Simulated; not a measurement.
In DFT-r²SCAN with PAW potentials, Al in the fcc (Cu type) structure (Fm-3m) relaxes to a = 3.991 Å. Al has 12 nearest neighbours from 2.82 Å (cuboctahedral).

Electronic character: metallic (no gap).

An equation-of-state fit gives a bulk modulus of 91.9 GPa. The relaxed-ion elastic constants in GPa are C11 = 142, C12 = 68.4, C44 = 45.8. The elastic constants imply a Debye temperature near 510 K.

Measured, for comparison: a (Å) 4.018 [static lattice; 0 K; as given in Daniel Mejia-Rodriguez, S. B. Trickey, Physical review. B. (2018), arXiv:1807.09216] against 3.991; B₀ (GPa) 80.8 [static lattice; 0 K; as given in H. Levämäki, M. P. J. Punkkinen, K. Kokko et al., Physical Review B (2014), arXiv:1402.3671] against 91.9; C11 (GPa) 114 [0 K or low temperature; 0 K; as given in Changle Li, Song Lu, Levente Vitos, Scripta Materialia (2021), arXiv:2102.01972] against 142. The calculation is for a static lattice.

The cell was relaxed with r²SCAN under the symmetry of its start. As this level gives no gap, shear constants depend on the k-mesh and smearing (Fermi–Dirac, 0.1 eV here).

Potentials: the earlier of the program's two PAW sets. The files were generated under PBE; for other functionals the program regenerates the frozen cores, and for LDA and PBEsol the local potential too.
